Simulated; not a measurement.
## Data sheet: Na (DFT)

Na:
```cif
data_Na
_chemical_formula_sum 'Na1'
_space_group_name_H-M_alt 'P 1'
_space_group_IT_number 1
_cell_length_a 3.65775
_cell_length_b 3.65775
_cell_length_c 3.65775
_cell_angle_alpha 109.471
_cell_angle_beta 109.471
_cell_angle_gamma 109.471
loop_
_space_group_symop_operation_xyz
  'x, y, z'
loop_
_atom_site_label
_atom_site_type_symbol
_atom_site_fract_x
_atom_site_fract_y
_atom_site_fract_z
_atom_site_occupancy
Na1 Na 0.00000 0.00000 0.00000 1
```

Space group Im-3m (No. 229), bcc (W type); conventional cell a = b = c = 4.2236 Å, α = β = γ = 90.00°.

Method: the unnamed program at the r²SCAN level (PAW). The cell and atoms are relaxed at this level. Other levels are named where they apply.

### Cell and energy

```json
{
  "volume_per_atom": "37.67 Å³",
  "density": "1.01 g/cm³"
}
```

### Electronic structure

```json
{
 "electronic_character": "metallic (no gap)",
 "Density of states at the Fermi level": "0.45 states/eV per atom (mean over ±0.08 eV)"
}
```

### Mechanics

```json
{
  "Bulk modulus (Birch–Murnaghan fit)": "77 kbar",
  "Pressure derivative B′": "3.6",
  "Elastic constants (relaxed ions, GPa)": "C11 = 8.7, C12 = 7.2, C44 = 6.3",
  "mechanical_stability": "stable (all eigenvalues of C positive)",
  "hill_bulk_and_shear_moduli": "7.7 and 2.9 GPa",
  "Young's modulus": "7.6 GPa",
  "Poisson's ratio": "0.33",
  "debye_temperature_from_the_elastic_constants": "167 K"
}
```

### Phonons

```json
{
 "dynamical_stability_on_the_path": "stable (no imaginary branch)",
 "zero_point_energy": "16.7 meV/atom",
 "Vibrational entropy at 300 K": "48.2 J/(K·mol of atoms)"
}
```

Measured values beside these (the calculation is for a static lattice, so differences also hold thermal and zero-point effects unless the basis says static lattice):

| quantity | measured | r²SCAN | basis and source |
|---|---|---|---|
| a (Å) | 4.214 | 4.224 | static lattice; 0 K; static lattice: zero-point anharmonic expansion removed; as given in Daniel Mejia-Rodriguez, S. B. Trickey, Physical review. B. (2018), arXiv:1807.09216 |
| B₀ (GPa) | 7.9 | 7.7 | static lattice; 0 K; 0 K value with the zero-point phonon effect removed; as given in Daniel Mejia-Rodriguez, S. B. Trickey, Physical review. B. (2018), arXiv:1807.09216 |
| C11 (GPa) | 8.2 | 8.7 | temperature not stated; as given in arXiv:1601.06701 |
| C12 (GPa) | 6.7 | 7.2 | temperature not stated; as given in arXiv:1601.06701 |
| C44 (GPa) | 5.5 | 6.3 | temperature not stated; as given in arXiv:1601.06701 |

The cell was relaxed with r²SCAN under the symmetry of its start. As this level gives no gap, shear constants depend on the k-mesh and smearing (Fermi–Dirac, 0.1 eV here). As this level gives no gap, phonon frequencies hold no LO–TO term and depend on the k-mesh and smearing (Fermi–Dirac, 0.1 eV here).

Potentials: the later of the program's two PAW sets.
